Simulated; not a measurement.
**CCSD(T)/aug-cc-pVTZ run of H2S (hydrogen sulfide)**

What is the vertical singlet–triplet gap of H2S (hydrogen sulfide) at CCSD(T)/aug-cc-pVTZ? 

Program for the calculation: unnamed code.

34 further runs of the same task are left out: 34 set aside as unsound or not needed.

**Experimental background.**

For the gas, Raman spectroscopy puts the symmetric stretch ν₁ at 2602 cm⁻¹ at room temperature, in a natural fluid inclusion that also holds CH₄, CO₂ and N₂ [3]. Infrared absorption of H₂S diluted in SF₆ has its characteristic peak at 2625 cm⁻¹ [2]. The first is assigned to ν₁ but lies roughly 10 cm⁻¹ below the value of the isolated molecule, as expected for a dense gas mixture. The second is a maximum within the rotational structure, not a band origin, and does not separate the symmetric from the antisymmetric stretch.

In ice at 10 K, H₂S formed from SO₂ and H atoms absorbs at 2559 cm⁻¹ [1]. A small band at 1860 cm⁻¹ in the deuterium experiment is assigned to the D–S stretch of solid D₂S [1]. Both belong to molecules with neighbours, which lower the stretching frequency, so the gas values suit a free-molecule calculation better. Harmonic S–H frequencies should be expected roughly 4% above the measured fundamentals.

Photofragment excitation of jet-cooled H₂S in argon gives a single rovibronic line, 0₀₀–1₁₀ (upper–lower), at 71877.7 cm⁻¹, and a feature dominated by 1₁₀–0₀₀ at 71916.5 cm⁻¹ [4]. The rotationless band origin lies between them. These lines test energy differences between specific levels, not a vertical excitation energy.

Sources

[1] "Chemical pathways of SO2 with hydrogen atoms on interstellar ice analogues" (2024, arXiv:2411.09129)
[2] "Electrochemical and Infrared Absorption Spectroscopy Detection of SF6 Decomposition Products" (2017, doi:10.3390/s17112627)
[3] "Phase transitions in natural C-O-H-N-S fluid inclusions - implications for gas mixtures and the behavior of solid H2S at low temperatures" (2021, doi:10.1038/s41467-021-27269-6)
[4] "Rotational and nuclear-spin level dependent photodissociation dynamics of H2S" (2021, doi:10.1038/s41467-021-24782-6)

The runs below aren't set against these values.

### 1 The system as given

H2S: 3 atoms, total charge 0, spin state singlet. As SMILES, `S`. Geometry: relaxed at PBE0-D4/def2-TZVP.

Bond lengths: S1–H2 1.341 Å, S1–H3 1.341 Å. Angles: H2–S1–H3 92.3°.

### 2 A single-point energy at CCSD(T)/aug-cc-pVTZ

File molecule.yaml:

```yaml
crystal:
  periodic: [false, false, false]
  atoms:
    - symbol: S
      position_ang: [0.495500, -0.280600, 0.243900]
    - symbol: H
      position_ang: [0.097900, 0.997700, 0.162400]
    - symbol: H
      position_ang: [-0.593400, -0.717100, -0.406300]
basis:
  gaussian: {orbitals: aug-cc-pVTZ}
accuracy: high
correlation: {method: ccsd_t, frozen_orbitals: {H: 0, S: 5}}
scf: {omitted_lower_state_checks: [cluster_reference, increment]}
```

On the command line:

```sh
$ dft run molecule.yaml --threads 1 --pin off --max-ram 3480MiB --events-out events.jsonl --progress --plain --runs-dir runs
```

Output (excerpt; [...] marks lines left out):

```text
Warning: RAYON_NUM_THREADS=1 ignored (pool sized by the plan → 1); use --threads N
Functional definition: HF
  name "HF"
[...]
1402 factors; integrals over basis functions are off by at most 3.5e-9 eV
[...]
mean field -10849.55491768 eV, -398.7137891324 hartree, gradient 8.2e-9 eV, S^2 0.000000; 0 other end points of the search recorded, 0 dependent functions left out
5 core orbitals not correlated: weight in the atoms' cores, before any rotation towards them, 1.000 or more for the frozen orbitals, at most 0.000 for the correlated occupied ones
reference -10849.55491768 eV, -398.7137891324 hartree; 4, 4 occupied and 87, 87 virtual orbitals, 1402 factors
second order -5.30632595 eV of doubles, -0.00000000 eV of singles
cycle   1  -5.77147157 eV  change   -4.7e-1 eV  update   4.9e-2
[...]
cycle  20  -5.94542641 eV  change   1.2e-10 eV  update  6.0e-10
perturbative correction -0.23272846 eV, -0.0085526130 hartree
Total energy: -10855.73307255 eV, -398.9408321360 hartree
Checks for a lower state left out: cluster_reference, increment
```

Run time: 4.2 s. Hardware: 1 thread of Arm Neoverse V2, shared host; peak memory 0.48 GiB.

### 3 The triplet, same level

File job.yaml:

```yaml
crystal:
  periodic: [false, false, false]
  atoms:
    - {symbol: S, position_ang: [0.495500, -0.280600, 0.243900]}
    - {symbol: H, position_ang: [0.097900, 0.997700, 0.162400]}
    - {symbol: H, position_ang: [-0.593400, -0.717100, -0.406300]}
basis:
  gaussian:
    orbitals: aug-cc-pVTZ
magnetization:
  spin_polarized: true
  initial_magnetization: 2
correlation:
  method: ccsd_t
  frozen_orbitals: {H: 0, S: 5}
accuracy: high
scf:
  omitted_lower_state_checks: [cluster_reference, increment]
```

On the command line:

```sh
$ dft run job.yaml --threads 1 --pin off --max-ram 3480MiB --events-out events.jsonl --progress --plain --runs-dir runs
```

Output (excerpt; [...] marks lines left out):

```text
Warning: RAYON_NUM_THREADS=1 ignored (pool sized by the plan → 1); use --threads N
Functional definition: HF
  name "HF"
[...]
1402 factors; integrals over basis functions are off by at most 3.5e-9 eV
[...]
mean field -10844.32589259 eV, -398.5216260047 hartree, gradient 6.1e-8 eV, S^2 2.022936; 5 other end points of the search recorded, 0 dependent functions left out
5 core orbitals not correlated: weight in the atoms' cores, before any rotation towards them, 1.000 or more for the frozen orbitals, at most 0.000 for the correlated occupied ones
reference -10844.32589259 eV, -398.5216260047 hartree; 5, 3 occupied and 86, 88 virtual orbitals, 1402 factors
second order -4.65631673 eV of doubles, -0.00000000 eV of singles
cycle   1  -5.17398501 eV  change   -5.2e-1 eV  update   5.4e-2
[...]
cycle  31  -5.39664388 eV  change  -8.9e-10 eV  update  6.8e-10
perturbative correction -0.20689602 eV, -0.0076032886 hartree
Total energy: -10849.92943250 eV, -398.7275522980 hartree
Checks for a lower state left out: cluster_reference, increment
```

Run time: 15 s. Hardware: 1 thread of Arm Neoverse V2, shared host; peak memory 0.79 GiB.

### 4 Summary of results

At CCSD(T)/aug-cc-pVTZ, 5 core orbitals frozen:

```
                                            quantity          value
                               singlet: total energy  -398.94083 Eh
singlet: correlation energy (5 core orbitals frozen)     -227.0 mEh
                             singlet: (T) correction      -8.55 mEh
                              singlet: T1 diagnostic          0.010
                               triplet: total energy  -398.72755 Eh
triplet: correlation energy (5 core orbitals frozen)     -205.9 mEh
                             triplet: (T) correction      -7.60 mEh
          triplet: ⟨S²⟩ of the reference determinant          2.023
                              triplet: T1 diagnostic          0.120
    vertical energy of the triplet above the singlet       5.804 eV
```

In words: At this shape the triplet lies 5.80 eV (134 kcal/mol) above the singlet. The triples (singlet) make up 3.8 % of the correlation energy. The T1 diagnostic (triplet) of 0.120 is above the customary mark for such species, so a single reference may not serve. The triples (triplet) make up 3.7 % of the correlation energy.
